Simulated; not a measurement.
**1T (CdI2-type) HfSe₂: properties by level of theory**

Reference values: lattice constant a 3.748 Å (measured, temperature not stated, no zero-point or thermal correction; as tabulated in Björkman (2014), arXiv:1406.2436); lattice parameter c 6.153 Å (measured, temperature not stated, zero-point anharmonic expansion removed (computed with revB86b-DF2); no thermal correction; as tabulated in Björkman (2014), arXiv:1406.2436); band gap 1.1 eV (measured, temperature not stated, no zero-point or thermal correction; as tabulated in Das et al. (2018), arXiv:1807.05623).

```json
[
 {"level (code)": "LDA", "equilibrium lattice constant a (Å)": "…", "c axis length (Å)": "5.994", "band gap (eV)": "…"},
 {"level (code)": "BLYP", "equilibrium lattice constant a (Å)": "3.864", "c axis length (Å)": "10.599", "band gap (eV)": "…"},
 {"level (code)": "r²SCAN+rVV10", "equilibrium lattice constant a (Å)": "3.751", "c axis length (Å)": "6.207", "band gap (eV)": "0.79"},
 {"level (code)": "PBE0-D3(BJ)", "equilibrium lattice constant a (Å)": "3.716", "c axis length (Å)": "6.032", "band gap (eV)": "…"}
]
```

### Question
Some entries are withheld; supply them.

### Answer

- LDA, equilibrium lattice constant a (Å): 3.666
- LDA, band gap (eV): 0.03
- BLYP, band gap (eV): 0.88
- PBE0-D3(BJ), band gap (eV): 1.54

Differences from the reference values (errors of the level alone only where the reference is corrected to a static lattice):

| level | lattice constant a (%) | lattice parameter c (%) |
|---|---|---|
| LDA | -2.19 | -2.58 |
| BLYP | +3.09 | +72 |
| r²SCAN+rVV10 | +0.08 | +0.88 |
| PBE0-D3(BJ) | -0.85 | -1.97 |

Nearest: lattice constant a, not ranked (reference at room or unstated temperature); lattice parameter c, not ranked (reference at room or unstated temperature).

Computed values are for a static lattice. Levels without +SOC have no spin–orbit coupling; where heavier elements are present it shifts gaps, mostly down, and can invert bands.  LDA: LDA has no dispersion term either, though it tends to give short spacings of layers, chains or molecules. BLYP: without a dispersion term it hardly binds the layers, so its c of 10.599 Å is only where the relaxation stopped on a nearly flat energy curve, not a meaningful equilibrium spacing, and its gap is that of nearly separate layers. Each level is taken at its own relaxed cell. Cutoffs and k meshes differ between the levels. The program's density-functional and Hartree–Fock values are scalar-relativistic unless marked +SOC, with PAW data made under PBE.

Caveats: LDA has no dispersion term either, though it tends to give short spacings of layers, chains or molecules (LDA); the cell comes from a level without a dispersion term, which matters for the spacing of layers, chains or molecules (BLYP). The program's density-functional and Hartree–Fock values are scalar-relativistic unless marked +SOC, with PAW data made under PBE.

Differences are worked out from the printed values.

Computed values are for the static lattice.
